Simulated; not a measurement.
# C4H6F2: single points with varied inputs, part 2 of 2

Gaussian basis; the settings change from run to run. The steps go on from the part before.

### 6 revPBE0/def2-mTZVPP

This run has multiplicity 3, atoms shaken by 0.03 Å, a point charge of 0.50 e beside it, D3(BJ) dispersion.

Contents of in.yaml:

```yaml
crystal:
  periodic: [false, false, false]
  atoms:
    - {symbol: C, position_ang: [-0.766171, -1.094067, 1.484245]}
    - {symbol: C, position_ang: [-0.535089, -0.378778, 0.204638]}
    - {symbol: F, position_ang: [-1.492030, -0.535999, -0.653364]}
    - {symbol: C, position_ang: [0.591377, 0.314377, -0.152106]}
    - {symbol: C, position_ang: [0.734326, 0.929263, -1.521834]}
    - {symbol: F, position_ang: [0.983643, 2.355080, -1.346158]}
    - {symbol: H, position_ang: [0.172176, -0.913672, 2.162317]}
    - {symbol: H, position_ang: [-1.632919, -0.616958, 1.936661]}
    - {symbol: H, position_ang: [-0.853937, -2.129052, 1.358682]}
    - {symbol: H, position_ang: [1.411666, 0.411416, 0.506615]}
    - {symbol: H, position_ang: [-0.150798, 0.806835, -2.118678]}
    - {symbol: H, position_ang: [1.660785, 0.576955, -1.998962]}
basis:
  gaussian: {orbitals: def2-mTZVPP, point_charges: [{charge: 0.50, position_ang: [5.357, 0.048, -0.819]}]}
magnetization: {spin_polarized: true, initial_magnetization: 2}
hamiltonian: {xc: {name: revPBE0}, dispersion: d3bj}
```

Command:

```console
> dft run in.yaml --threads 4 --pin off --events-out ev --progress --plain --max-ram 10444MiB
```

What it wrote:

```text
Functional definition: revPBE0
  name "revPBE0"
  cite "Zhang & Yang, Phys. Rev. Lett. 80, 890 (1998) doi:10.1103/PhysRevLett.80.890"
  cite "Adamo & Barone, J. Chem. Phys. 110, 6158 (1999) doi:10.1063/1.478522"
  cite "Perdew, Burke & Ernzerhof, Phys. Rev. Lett. 77, 3865 (1996) doi:10.1103/PhysRevLett.77.3865"
  parameter a = 0.25
  parameter kappa = 1.245
  parameter beta = 0.06672455060314922
  exchange = (1 - a)*pbe_x(kappa = kappa, mu = beta*pi^2/3) + a*exact_x
  correlation = pbe_c(beta = beta)
1410 factors; their error is unknown
mean field evaluation 1: about -9668.0136 eV, gradient 3.6e1 eV
mean field evaluation 2: about -9668.4787 eV, gradient 3.5e1 eV
mean field evaluation 4: about -9673.7821 eV, gradient 2.6e0 eV
mean field evaluation 8: about -9673.8088 eV, gradient 1.3e-1 eV
mean field evaluation 16: about -9673.8203 eV, gradient 4.4e-4 eV
mean field -9673.82027017 eV, -355.5063377777 hartree, gradient 1.3e-5 eV, S^2 2.008577; 0 other end points of the search recorded, 0 dependent functions left out
reference -9673.82030267 eV, -355.5063389723 hartree; 25, 23 occupied and 129, 131 virtual orbitals, 1410 factors
Total energy: -9674.29055418 eV, -355.5236203966 hartree
```

Wall time 2.6 s (4 threads of Arm Neoverse V2, shared host); peak memory 0.47 GiB.

⟨S²⟩ 2.009.

### 7 r2SCAN0/cc-pVDZ

Set apart from the defaults: multiplicity 3, atoms shaken by 0.15 Å, density fitting with def2-universal-jkfit, relativity set to none.

Contents of in.yaml:

```yaml
crystal:
  periodic: [false, false, false]
  atoms:
    - {symbol: C, position_ang: [-0.865839, -1.112292, 1.523554]}
    - {symbol: C, position_ang: [-0.453650, -0.145489, 0.412433]}
    - {symbol: F, position_ang: [-1.735099, -0.531990, -0.873175]}
    - {symbol: C, position_ang: [0.668416, 0.582984, -0.261809]}
    - {symbol: C, position_ang: [0.660112, 0.903451, -1.636502]}
    - {symbol: F, position_ang: [0.739055, 2.453313, -1.594221]}
    - {symbol: H, position_ang: [0.459840, -0.729360, 2.279852]}
    - {symbol: H, position_ang: [-1.697002, -0.768653, 1.794601]}
    - {symbol: H, position_ang: [-0.763214, -2.047329, 1.762621]}
    - {symbol: H, position_ang: [1.385484, 0.294784, 0.502640]}
    - {symbol: H, position_ang: [-0.447214, 0.760242, -1.820273]}
    - {symbol: H, position_ang: [1.633881, 0.730029, -2.079958]}
basis:
  gaussian: {orbitals: cc-pVDZ, fitting: {mean_field: def2-universal-jkfit}}
magnetization: {spin_polarized: true, initial_magnetization: 2}
hamiltonian: {xc: {name: r2SCAN0}, pseudopotentials: {relativity: none}}
```

Same command.

What it wrote, cut to the lines that bear on the results:

```text
Functional definition: r2SCAN0
  name "r2SCAN0"
  cite "Bursch, Neugebauer, Ehlert & Grimme, J. Chem. Phys. 156, 134105 (2022) doi:10.1063/5.0086040"
  cite "Furness, Kaplan, Ning, Perdew & Sun, J. Phys. Chem. Lett. 11, 8208 (2020) doi:10.1021/acs.jpclett.0c02405"
  cite "Furness, Kaplan, Ning, Perdew & Sun, J. Phys. Chem. Lett. 11, 9248 (2020) doi:10.1021/acs.jpclett.0c03077"
  parent r2scan
[...]
562 factors; integrals over basis functions are off by at most 4.2e-1 eV
[...]
mean field -9663.54640466 eV, -355.1287801841 hartree, gradient 3.9e-5 eV, S^2 2.017163; 2 other end points of the search recorded, 0 dependent functions left out
reference -9663.54641207 eV, -355.1287804564 hartree; 25, 23 occupied and 89, 91 virtual orbitals, 562 factors
Total energy: -9663.54641207 eV, -355.1287804564 hartree
```

Run time: 4.3 s. Hardware: 4 threads of Arm Neoverse V2, shared host; peak memory 0.28 GiB.

⟨S²⟩ 2.017.

### 8 wB97X/cc-pVTZ-DK

This run has unrestricted orbitals, finite nuclei, relativity set to scalar.

Contents of in.yaml:

```yaml
crystal:
  periodic: [false, false, false]
  atoms:
    - {symbol: C, position_ang: [-0.725638, -1.039341, 1.502538]}
    - {symbol: C, position_ang: [-0.483909, -0.354534, 0.214129]}
    - {symbol: F, position_ang: [-1.529194, -0.479470, -0.625313]}
    - {symbol: C, position_ang: [0.593387, 0.317138, -0.166962]}
    - {symbol: C, position_ang: [0.752531, 0.977959, -1.484524]}
    - {symbol: F, position_ang: [0.946465, 2.344625, -1.313046]}
    - {symbol: H, position_ang: [0.128038, -0.919503, 2.167716]}
    - {symbol: H, position_ang: [-1.615281, -0.626862, 1.986166]}
    - {symbol: H, position_ang: [-0.904733, -2.105531, 1.339492]}
    - {symbol: H, position_ang: [1.412165, 0.392440, 0.538691]}
    - {symbol: H, position_ang: [-0.129773, 0.838509, -2.111023]}
    - {symbol: H, position_ang: [1.632843, 0.599372, -2.013865]}
basis:
  gaussian: {orbitals: cc-pVTZ-DK, nuclear_model: gaussian}
magnetization: {spin_polarized: true, initial_magnetization: 0}
hamiltonian: {xc: {name: wB97X}, pseudopotentials: {relativity: scalar}}
output: {forces: true}
```

The command is unchanged.

What it wrote, cut to the lines that bear on the results:

```text
Functional definition: wB97X
  name "wB97X"
  cite "Chai & Head-Gordon, J. Chem. Phys. 128, 084106 (2008) doi:10.1063/1.2834918"
  cite "Becke, J. Chem. Phys. 107, 8554 (1997) doi:10.1063/1.475007"
[...]
  # The coefficients of nought are those of the uniform gas.
[...]
      + exact_x_lr(omega)
[...]
      + integral(e_c_pw_opposite_spin*poly(b97_u_opposite, 1, cos1, cos2, cos3, cos4))
1312 factors; their error is unknown
336 factors; integrals over basis functions are off by at most 8.5e-6 eV
[...]
mean field -9686.70364498 eV, -355.9797930693 hartree, gradient 1.7e-5 eV, S^2 0.000000; 0 other end points of the search recorded, 0 dependent functions left out
[...]
reference -9686.70361463 eV, -355.9797919542 hartree; 24, 24 occupied and 240, 240 virtual orbitals, 1312 factors
Total energy: -9686.70361463 eV, -355.9797919542 hartree
Relativity: scalar
[...]
Atom 2 at    -1.529194    -0.479470    -0.625313 Å, force    -0.146765    -0.019592    -0.114247 eV/Å
Atom 3 at     0.593387     0.317138    -0.166962 Å, force    -0.104486    -0.146919     0.246356 eV/Å
Atom 4 at     0.752531     0.977959    -1.484524 Å, force     0.019680    -0.064559    -0.254369 eV/Å
Atom 5 at     0.946465     2.344625    -1.313046 Å, force     0.012850     0.098244     0.029382 eV/Å
Atom 6 at     0.128038    -0.919503     2.167716 Å, force    -0.045420    -0.007564    -0.034631 eV/Å
Atom 7 at    -1.615281    -0.626862     1.986166 Å, force     0.073484    -0.021856    -0.045987 eV/Å
Atom 8 at    -0.904733    -2.105531     1.339492 Å, force     0.021020     0.083676     0.003766 eV/Å
Atom 9 at     1.412165     0.392440     0.538691 Å, force    -0.044222     0.002137    -0.038796 eV/Å
Atom 10 at    -0.129773     0.838509    -2.111023 Å, force     0.047431     0.003891     0.040093 eV/Å
Atom 11 at     1.632843     0.599372    -2.013865 Å, force    -0.072532     0.019279     0.038652 eV/Å
Dipole moment:     0.068020    -0.437374     0.267577 e Å
```

It took 14 s on 4 threads of Arm Neoverse V2, shared host; peak memory 1.1 GiB.

Largest force 0.386 eV/Å, dipole 2.48 D, ⟨S²⟩ 0.000.

### 9 B97/def2-SVPD

Set apart from the defaults: high accuracy.

in.yaml, as its differences from that of step 8:

```diff
@@ -16,5 +16,4 @@
 basis:
-  gaussian: {orbitals: cc-pVTZ-DK, nuclear_model: gaussian}
-magnetization: {spin_polarized: true, initial_magnetization: 0}
-hamiltonian: {xc: {name: wB97X}, pseudopotentials: {relativity: scalar}}
-output: {forces: true}
+  gaussian: {orbitals: def2-SVPD}
+hamiltonian: {xc: {name: B97}}
+accuracy: high
```

The command is unchanged.

What it wrote, cut to the lines that bear on the results:

```text
Functional definition: B97
  name "B97"
  cite "Becke, J. Chem. Phys. 107, 8554 (1997) doi:10.1063/1.475007"
[...]
      + integral(e_c_pw_opposite_spin*poly(b97_u_opposite, cos0, cos1, cos2))
3540 factors; integrals over basis functions are off by at most 3.6e-9 eV
[...]
mean field -9669.18507919 eV, -355.3359976512 hartree, gradient 4.7e-8 eV, S^2 0.000000; 0 other end points of the search recorded, 0 dependent functions left out
reference -9669.18508198 eV, -355.3359977537 hartree; 24, 24 occupied and 150, 150 virtual orbitals, 3540 factors
Total energy: -9669.18508198 eV, -355.3359977537 hartree
```

Run time: 15 s. Hardware: 4 threads of Arm Neoverse V2, shared host; peak memory 1.2 GiB.

### 10 B3LYP5/ANO-RCC-VTZP

Options: high accuracy.

in.yaml, as its differences from that of step 9:

```diff
@@ -16,4 +16,5 @@
 basis:
-  gaussian: {orbitals: def2-SVPD}
-hamiltonian: {xc: {name: B97}}
+  gaussian: {orbitals: ANO-RCC-VTZP}
+hamiltonian: {xc: {name: B3LYP5}}
 accuracy: high
+output: {forces: true}
```

Same command.

What it wrote, cut to the lines that bear on the results:

```text
Functional definition: B3LYP5
  name "B3LYP5"
  cite "Stephens, Devlin, Chabalowski & Frisch, J. Phys. Chem. 98, 11623 (1994) doi:10.1021/j100096a001"
  cite "Becke, Phys. Rev. A 38, 3098 (1988) doi:10.1103/PhysRevA.38.3098"
  cite "Lee, Yang & Parr, Phys. Rev. B 37, 785 (1988) doi:10.1103/PhysRevB.37.785"
  cite "Vosko, Wilk & Nusair, Can. J. Phys. 58, 1200 (1980) doi:10.1139/p80-159"
[...]
5147 factors; integrals over basis functions are off by at most 3.0e-9 eV
[...]
mean field -9685.26785906 eV, -355.9270289102 hartree, gradient 3.2e-8 eV, S^2 0.000000; 0 other end points of the search recorded, 0 dependent functions left out
[...]
reference -9685.26791389 eV, -355.9270309251 hartree; 24, 24 occupied and 240, 240 virtual orbitals, 5147 factors
Total energy: -9685.26791389 eV, -355.9270309251 hartree
Relativity: scalar
[...]
Atom 2 at    -1.529194    -0.479470    -0.625313 Å, force    -0.378389    -0.050464    -0.292270 eV/Å
Atom 3 at     0.593387     0.317138    -0.166962 Å, force     0.080458    -0.031611     0.157139 eV/Å
Atom 4 at     0.752531     0.977959    -1.484524 Å, force    -0.032337    -0.452662    -0.253880 eV/Å
Atom 5 at     0.946465     2.344625    -1.313046 Å, force     0.069496     0.487037     0.031497 eV/Å
Atom 6 at     0.128038    -0.919503     2.167716 Å, force    -0.051560    -0.018077    -0.018888 eV/Å
Atom 7 at    -1.615281    -0.626862     1.986166 Å, force     0.037581    -0.028502    -0.005088 eV/Å
Atom 8 at    -0.904733    -2.105531     1.339492 Å, force     0.005335     0.036900     0.027756 eV/Å
Atom 9 at     1.412165     0.392440     0.538691 Å, force    -0.047117     0.000785    -0.061277 eV/Å
Atom 10 at    -0.129773     0.838509    -2.111023 Å, force     0.078125     0.034751     0.023874 eV/Å
Atom 11 at     1.632843     0.599372    -2.013865 Å, force    -0.049984     0.045918     0.012783 eV/Å
Dipole moment:     0.081787    -0.455097     0.279062 e Å
```

Run time: 3.4 min. Hardware: 4 threads of Arm Neoverse V2, shared host; peak memory 2.9 GiB.

Largest force 0.520 eV/Å, dipole 2.59 D.

### 11 All runs side by side

| level | charge | multiplicity | geometry | functions | energy (eV) | time |
| --- | --- | --- | --- | --- | --- | --- |
| PBE0-DH/STO-3G | 0 | 1 | relaxed | 36 | -9537.029 | 1.2 s |
| PBE-QIDH/def2-SVPD | 0 | 1 | relaxed | 174 | -9658.590 | 8.5 s |
| r2SCANh/def2-TZVPP | 0 | 1 | scaled | 270 | -9676.968 | 18 s |
| PBE-QIDH/aug-cc-pVTZ | 1 | 2 | relaxed, point charge | 414 | -9655.997 | 2.4 min |
| revPBE0/def2-mTZVPP | 0 | 3 | shaken, point charge | 154 | -9674.291 | 2.6 s |
| r2SCAN0/cc-pVDZ | 0 | 3 | shaken | 114 | -9663.546 | 4.3 s |
| wB97X/cc-pVTZ-DK | 0 | 1 | relaxed | 264 | -9686.704 | 14 s |
| B97/def2-SVPD | 0 | 1 | relaxed | 174 | -9669.185 | 15 s |
| B3LYP5/ANO-RCC-VTZP | 0 | 1 | relaxed | 264 | -9685.268 | 3.4 min |

### 12 Results

The summary covers parts 1 to 2.

| quantity | value |
| --- | --- |
| runs | 9 |
| quickest | PBE0-DH/STO-3G, 1.2 s |
| slowest | B3LYP5/ANO-RCC-VTZP, 3.4 min |
| spread of total energies, same state and geometry | 149.7 eV |
| dipole, same state and geometry | 1.55 to 2.62 D |

What this shows: Run time spans a factor of 168, from PBE0-DH/STO-3G to B3LYP5/ANO-RCC-VTZP. The jobs differ in tasks and options as well as level. Total energies at one charge and spin differ by 150 eV between levels, so only differences within one level mean anything. At the PBE0-D4/def2-TZVP geometry and in the same state, runs without warnings or point charges leave forces up to 1.63 eV/Å (PBE0-DH/STO-3G). At that geometry and state the dipole changes by 70 % between the lowest and highest value.
